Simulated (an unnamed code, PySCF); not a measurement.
**Zinc-blende InSb, equilibrium lattice constant a**

Reference value: 6.468 Å (measured, static lattice: zero-point anharmonic expansion removed; as tabulated in Mejia-Rodriguez and Trickey (2018), arXiv:1807.09216).

Q: Which of these levels comes closest to the reference?
A. r²SCANh (unnamed code)
B. Hartree–Fock (unnamed code)
C. MP2 (PySCF)
D. r²SCAN+SOC (unnamed code)

A: A, r²SCANh (unnamed code)

| level (code) | value (Å) | error (%) |
|---|---|---|
| r²SCAN+SOC (unnamed code) | 6.556 | +1.36 |
| r²SCANh (unnamed code) | 6.533 | +1.00 |
| Hartree–Fock (unnamed code) | 6.625 | +2.43 |
| MP2 (PySCF) | 6.567 ± 0.02 | +1.53 |

Of the ranked levels r²SCANh (+1.00 %) comes nearest. Among them Hartree–Fock (+2.43 %) misses by most. Within 2 %: r²SCAN+SOC, r²SCANh, MP2. All 4 levels lie above the reference.

A ± on a computed value is a rough bar: the spread of its extrapolation, a floor set from checks against published values, or a statistical error. The MP2 run leaves the In 4d shell out of the correlation, and its bar doesn't cover what that changes. Cutoffs and k meshes differ between the levels. The unnamed code's density-functional and Hartree–Fock values are scalar-relativistic unless marked +SOC, with PAW data made under PBE.

Differences are worked out from the printed values.
